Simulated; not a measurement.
## How well does each level of theory give the band gap of rock-salt ScN?

Reference value: 0.9 ± 0.1 eV (measured, temperature not stated, no zero-point or thermal correction, indirect Γ-X, our sources range from 0.90 to 1.30; as tabulated in Qteish et al. (2006), arXiv:cond-mat/0611435).

| level (code) | value (eV) |
|---|---|
| LDA | 0.00 |
| BLYP | 0.09 (indirect) |
| PBE | 0.00 |
| PBEsol | 0.00 |
| RPBE | (withheld) |
| r²SCAN | (withheld) |
| B3LYP (VWN-RPA form) | 1.36 (indirect) |
| HSE06 | 0.92 (indirect) |
| PBE0 | (withheld) |
| r²SCAN0 | (withheld) |
| r²SCANh | 0.92 (indirect) |
| Hartree–Fock | 7.97 (indirect) |

Q: Some entries are withheld; supply them.

A: 
- RPBE, value (eV): 0.02 (indirect)
- r²SCAN, value (eV): 0.33 (indirect)
- PBE0, value (eV): 1.57 (indirect)
- r²SCAN0, value (eV): 1.86 (indirect)

Differences against the reference: LDA -0.90 eV, BLYP -0.81 eV, PBE -0.90 eV, PBEsol -0.90 eV, RPBE -0.88 eV, r²SCAN -0.57 eV, B3LYP (VWN-RPA form) +0.46 eV, HSE06 +0.02 eV, PBE0 +0.67 eV, r²SCAN0 +0.96 eV, r²SCANh +0.02 eV, Hartree–Fock +7.07 eV.

Once the reference is moved by up to 0.40 eV (a margin picked here for doubts on the reference and the settings, and for temperature and zero-point motion) and values within 0.03 eV count as equal, the nearest can be HSE06 (+0.02 eV), r²SCANh (+0.02 eV), B3LYP (VWN-RPA form) (+0.46 eV) or r²SCAN (-0.57 eV). Among them Hartree–Fock (+7.07 eV) misses by most. Within the reference's own bar: HSE06, r²SCANh. No gap at all, against the measurement: LDA, PBE, PBEsol.

Semilocal Kohn–Sham gaps run low as a rule, and all computed gaps are for a static lattice, while measured ones hold electron–phonon shifts unless said otherwise. A gap of zero means that the bands touch or overlap; how far they overlap is not shown.  Values are at the measured cell. Cutoffs and k meshes differ between the levels. The program's density-functional and Hartree–Fock values are scalar-relativistic unless marked +SOC, with PAW data made under PBE.

Differences are worked out from the printed values.
